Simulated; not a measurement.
# AlSiH (triplet): correlated methods under varied settings at a displaced geometry (v2)

What do other methods and options give for AlSiH (triplet) at this geometry, and how long do they take?

Program: an electronic-structure code, Gaussian basis. Level of theory: the settings change from run to run. These are calculated values, not measurements.

21 further runs of the same task are left out: 7 that didn't finish, 14 set aside as unsound or not needed. Runs told in other sessions of the task aren't counted.

### Step 1. What is computed

The geometry is a PBE0/def2-TZVP stationary point (not a proven minimum) with its atoms shifted at random (size 0.100 Å).

3 atoms, charge 0, spin multiplicity 3.

Atoms are counted from 1 here; the program's logs count them from 0.

Bond lengths: Si1–Al2 2.328 Å, Al2–H3 1.609 Å. Angles: Si1–Al2–H3 173.1°.

### Step 2. CISD/6-31++G**

in.yaml reads:

```yaml
crystal:
  periodic: [false, false, false]
  atoms:
    - {symbol: Si, position_ang: [0.084376, 0.005225, 2.083598]}
    - {symbol: Al, position_ang: [-0.080498, 0.013599, -0.238276]}
    - {symbol: H, position_ang: [-0.003878, -0.018825, -1.845322]}
basis:
  gaussian: {orbitals: "6-31++G**"}
magnetization: {spin_polarized: false, initial_magnetization: 2}
correlation: {active_space: {ras: {orbitals: [3, 2, 37], electrons: 8, max_holes: 2, max_particles: 2}, fixed_orbitals: true}}
output: {forces: true}
```

The run is started by

```console
> dft run in.yaml --threads 1 --pin off --events-out ev --progress --plain --max-ram 2393MiB
```

Standard output:

```text
Functional definition: HF
  name "HF"
  cite "Fock, Z. Phys. 61, 126 (1930) doi:10.1007/BF01340294"
  parent pbe
  exchange = exact_x
  correlation = 0
427 factors; integrals over basis functions are off by at most 1.4e-3 eV
mean field evaluation 1: about -14457.2497 eV, gradient 7.3e0 eV
mean field evaluation 2: about -14457.2691 eV, gradient 7.3e0 eV
mean field evaluation 4: about -14457.7606 eV, gradient 6.1e-1 eV
mean field evaluation 8: about -14457.7641 eV, gradient 1.7e-1 eV
mean field -14457.76492725 eV, -531.3130612514 hartree, gradient 2.0e-6 eV, S^2 2.000000; 0 other end points of the search recorded, 0 dependent functions left out
reference -14457.76492725 eV, -531.3130612514 hartree; 15, 13 occupied and 37, 39 virtual orbitals, 427 factors
state -14461.39763183 eV, -531.4465606825 hartree
the calculation of the forces begins
mean field evaluation 16: about -14457.7351 eV, gradient 1.3e-1 eV
Total energy: -14461.39763183 eV, -531.4465606825 hartree
Atom 0 at     0.084376     0.005225     2.083598 Å, force     0.007448     0.000952     0.230119 eV/Å
Atom 1 at    -0.080498     0.013599    -0.238276 Å, force     0.017058    -0.008460    -0.474624 eV/Å
Atom 2 at    -0.003878    -0.018825    -1.845322 Å, force    -0.024506     0.007508     0.244505 eV/Å
Dipole moment:    -0.044857     0.004618    -0.411395 e Å
```

Wall time 2.9 s (1 thread of Arm Neoverse V1, shared host).

From the report: 59,062 determinants.

### Step 3. NEVPT4(SD)(8,7)/6-31G

in.yaml reads:

```yaml
crystal:
  periodic: [false, false, false]
  atoms:
    - {symbol: Si, position_ang: [0.084376, 0.005225, 2.083598]}
    - {symbol: Al, position_ang: [-0.080498, 0.013599, -0.238276]}
    - {symbol: H, position_ang: [-0.003878, -0.018825, -1.845322]}
basis:
  gaussian: {orbitals: 6-31G}
magnetization: {spin_polarized: false, initial_magnetization: 2}
correlation: {method: fic_nevpt4_sd, electrons: all, active_space: {window: {electrons: 8, orbitals: 7}}}
```

Same command.

Standard output, cut to the lines that bear on the results:

```text
Functional definition: HF
  name "HF"
  cite "Fock, Z. Phys. 61, 126 (1930) doi:10.1007/BF01340294"
  parent pbe
[...]
310 factors; integrals over basis functions are off by at most 1.4e-4 eV
[...]
mean field -14456.98452132 eV, -531.2843818624 hartree, gradient 2.6e-6 eV, S^2 2.000000; 2 other end points of the search recorded, 0 dependent functions left out
reference -14456.98452132 eV, -531.2843818624 hartree; 15, 13 occupied and 13, 15 virtual orbitals, 310 factors
state -14457.80579183 eV, -531.3145629970 hartree
state -14457.80579183 eV, -531.3145629970 hartree; corrected -14459.43401033 eV, -531.3743989232 hartree
state -14457.76664618 eV, -531.3131244210 hartree
state -14457.76664618 eV, -531.3131244210 hartree; corrected -14459.45035689 eV, -531.3749996482 hartree
state -14457.76664618 eV, -531.3131244210 hartree; corrected -14459.45035689 eV, -531.3749996482 hartree
WARN: the results are in doubt because another end's mean lies 0.039 eV lower, and its corrected mean 0.016 eV higher
Total energy: -14459.45035689 eV, -531.3749996482 hartree
In doubt: another end's mean lies 0.039 eV lower, and its corrected mean 0.016 eV higher
```

Wall time 4.8 s (1 thread of Arm Neoverse V1, shared host).

From the report: 600 determinants; active occupations 2.00, 1.99, 1.95, 1.00, 0.99, 0.05, 0.04. The program marks this result as in doubt; its last lines say why.

### Step 4. BCCD/6-31G

in.yaml, as its differences from that of step 3:

```diff
@@ -9,2 +9,5 @@
 magnetization: {spin_polarized: false, initial_magnetization: 2}
-correlation: {method: fic_nevpt4_sd, electrons: all, active_space: {window: {electrons: 8, orbitals: 7}}}
+hamiltonian: {xc: {name: B3LYP}}
+correlation: {method: bccd, electrons: all}
+scf: {lower_state_search: off}
+output: {forces: true}
```

Launched as before.

Standard output, cut to the lines that bear on the results:

```text
Functional definition: B3LYP
  name "B3LYP"
  cite "Stephens, Devlin, Chabalowski & Frisch, J. Phys. Chem. 98, 11623 (1994) doi:10.1021/j100096a001"
  cite "Becke, Phys. Rev. A 38, 3098 (1988) doi:10.1103/PhysRevA.38.3098"
  cite "Lee, Yang & Parr, Phys. Rev. B 37, 785 (1988) doi:10.1103/PhysRevB.37.785"
  cite "Vosko, Wilk & Nusair, Can. J. Phys. 58, 1200 (1980) doi:10.1139/p80-159"
[...]
310 factors; integrals over basis functions are off by at most 1.4e-4 eV
[...]
mean field -14487.52799241 eV, -532.4068337219 hartree, gradient 2.5e-6 eV, S^2 2.000000; 0 other end points of the search recorded, 0 dependent functions left out
reference -14456.70657263 eV, -531.2741674366 hartree; 15, 13 occupied and 13, 15 virtual orbitals, 310 factors
second order -2.07056518 eV of doubles, -0.25014360 eV of singles
cycle   1  -2.57554341 eV  change   -2.6e-1 eV  update   7.3e-2
[...]
cycle  17  -2.74996917 eV  change   -2.3e-7 eV  update   5.3e-7
[...]
Total energy: -14459.45654180 eV, -531.3752269397 hartree
Atom 0 at     0.084376     0.005225     2.083598 Å, force     0.078031    -0.002314     1.254146 eV/Å
Atom 1 at    -0.080498     0.013599    -0.238276 Å, force    -0.078331     0.005990    -0.913787 eV/Å
Atom 2 at    -0.003878    -0.018825    -1.845322 Å, force     0.000300    -0.003675    -0.340359 eV/Å
Dipole moment:    -0.036270     0.003269    -0.376452 e Å
Checks for a lower state left out: starts, cluster_reference, orbital_swaps, neighbouring_geometries, increment
```

Run time: 4.3 s. Hardware: 1 thread of Arm Neoverse V1, shared host.

From the report: correlation -2.7500 eV; largest double amplitude 0.08.

### Step 5. CCSDT(Q) on ROHF/def2-SVP

in.yaml, as its differences from that of step 4:

```diff
@@ -7,7 +7,5 @@
 basis:
-  gaussian: {orbitals: 6-31G}
+  gaussian: {orbitals: def2-SVP}
 magnetization: {spin_polarized: false, initial_magnetization: 2}
-hamiltonian: {xc: {name: B3LYP}}
-correlation: {method: bccd, electrons: all}
-scf: {lower_state_search: off}
+correlation: {method: ccsdt_q, electrons: outside_noble_gas}
 output: {forces: true}
```

The command is unchanged.

Standard output, cut to the lines that bear on the results:

```text
Functional definition: HF
  name "HF"
  cite "Fock, Z. Phys. 61, 126 (1930) doi:10.1007/BF01340294"
  parent pbe
[...]
599 factors; integrals over basis functions are off by at most 2.0e-7 eV
[...]
mean field -14453.86702119 eV, -531.1698158456 hartree, gradient 6.6e-6 eV, S^2 2.000000; 3 other end points of the search recorded, 0 dependent functions left out
determinant -14453.86702119 eV, -531.1698158456 hartree, with singles and doubles -14457.87016441 eV, -531.3169286459 hartree
determinant -14452.08385527 eV, -531.1042857070 hartree, with singles and doubles -14456.26069390 eV, -531.2577816956 hartree
determinant -14452.08311136 eV, -531.1042583688 hartree, with singles and doubles -14456.26200060 eV, -531.2578297157 hartree
determinant -14451.50990001 eV, -531.0831932401 hartree, with singles and doubles -14455.31651929 eV, -531.2230839185 hartree
10 core orbitals not correlated: weight in the atoms' cores, before any rotation towards them, 1.000 or more for the frozen orbitals, at most 0.000 for the correlated occupied ones
reference -14453.86702119 eV, -531.1698158456 hartree; 5, 3 occupied and 26, 28 virtual orbitals, 599 factors
second order -3.15214609 eV of doubles, -0.04965939 eV of singles
cycle   1  -3.76004442 eV  change   -5.6e-1 eV  update   8.6e-2
[...]
cycle  20  -4.21520822 eV  change   -7.7e-7 eV  update   5.8e-7
perturbative correction -0.01072810 eV, -0.0003942505 hartree
[...]
Total energy: -14458.09295750 eV, -531.3251161409 hartree
Atom 0 at     0.084376     0.005225     2.083598 Å, force     0.011813     0.000742     0.292729 eV/Å
Atom 1 at    -0.080498     0.013599    -0.238276 Å, force     0.009161    -0.006730    -0.460747 eV/Å
Atom 2 at    -0.003878    -0.018825    -1.845322 Å, force    -0.020975     0.005988     0.168019 eV/Å
Dipole moment:    -0.039479     0.004328    -0.337317 e Å
```

Run time: 51 s. Hardware: 1 thread of Arm Neoverse V1, shared host; peak memory 0.63 GiB.

From the report: correlation -4.2259 eV; T1 0.027; largest double amplitude 0.09.

### Step 6. CCSDT(Q)/B on ROHF/6-31G*

in.yaml, as its differences from that of step 5:

```diff
@@ -7,5 +7,6 @@
 basis:
-  gaussian: {orbitals: def2-SVP}
+  gaussian: {orbitals: "6-31G*"}
 magnetization: {spin_polarized: false, initial_magnetization: 2}
-correlation: {method: ccsdt_q, electrons: outside_noble_gas}
+correlation: {method: ccsdt_q_b, electrons: outside_noble_gas}
+scf: {lower_state_search: off}
 output: {forces: true}
```

The command is unchanged.

Standard output, cut to the lines that bear on the results:

```text
Functional definition: HF
  name "HF"
  cite "Fock, Z. Phys. 61, 126 (1930) doi:10.1007/BF01340294"
  parent pbe
[...]
642 factors; integrals over basis functions are off by at most 1.2e-7 eV
[...]
mean field -14457.70826986 eV, -531.3109791306 hartree, gradient 2.9e-6 eV, S^2 2.000000; 0 other end points of the search recorded, 0 dependent functions left out
10 core orbitals not correlated: weight in the atoms' cores, before any rotation towards them, 1.000 or more for the frozen orbitals, at most 0.000 for the correlated occupied ones
reference -14457.70826986 eV, -531.3109791306 hartree; 5, 3 occupied and 25, 27 virtual orbitals, 642 factors
second order -2.84728357 eV of doubles, -0.04716065 eV of singles
cycle   1  -3.40883811 eV  change   -5.1e-1 eV  update   8.8e-2
[...]
cycle  20  -3.85980822 eV  change   -9.2e-7 eV  update   6.4e-7
perturbative correction -0.01017443 eV, -0.0003739033 hartree
[...]
Total energy: -14461.57825251 eV, -531.4531983698 hartree
Atom 0 at     0.084376     0.005225     2.083598 Å, force     0.016376     0.000653     0.370435 eV/Å
Atom 1 at    -0.080498     0.013599    -0.238276 Å, force    -0.005987    -0.001854    -0.287503 eV/Å
Atom 2 at    -0.003878    -0.018825    -1.845322 Å, force    -0.010389     0.001201    -0.082932 eV/Å
Dipole moment:    -0.032518     0.002804    -0.349447 e Å
Checks for a lower state left out: starts, cluster_reference, orbital_swaps, neighbouring_geometries, increment
```

It took 46 s on 1 thread of Arm Neoverse V1, shared host; peak memory 0.56 GiB.

From the report: correlation -3.8700 eV; T1 0.030; largest double amplitude 0.09.

### Step 7. All runs side by side

 † marks a result that the program doubts.

```csv
level,correlated,functions,energy (eV),time
CISD/6-31++G**,outside noble gas,52,-14461.3976,2.9 s
"NEVPT4(SD)(8,7)/6-31G †",all,28,-14459.4504,4.8 s
BCCD/6-31G (on B3LYP orbitals),all,28,-14459.4565,4.3 s
CCSDT(Q) on ROHF/def2-SVP,outside noble gas,41,-14458.0930,51 s
CCSDT(Q)/B on ROHF/6-31G*,outside noble gas,40,-14461.5783,46 s
```

### Step 8. What came out

| quantity | value |
| --- | --- |
| runs | 5 |
| quickest | CISD/6-31++G**, 2.9 s |
| slowest | CCSDT(Q) on ROHF/def2-SVP, 51 s |

**Reading.** Total energies in different bases, with other cores or another treatment of relativity can't be set against each other. CCSDT(Q) on ROHF/def2-SVP took 18 times as long as CISD/6-31++G**; the jobs differ in more than the method.
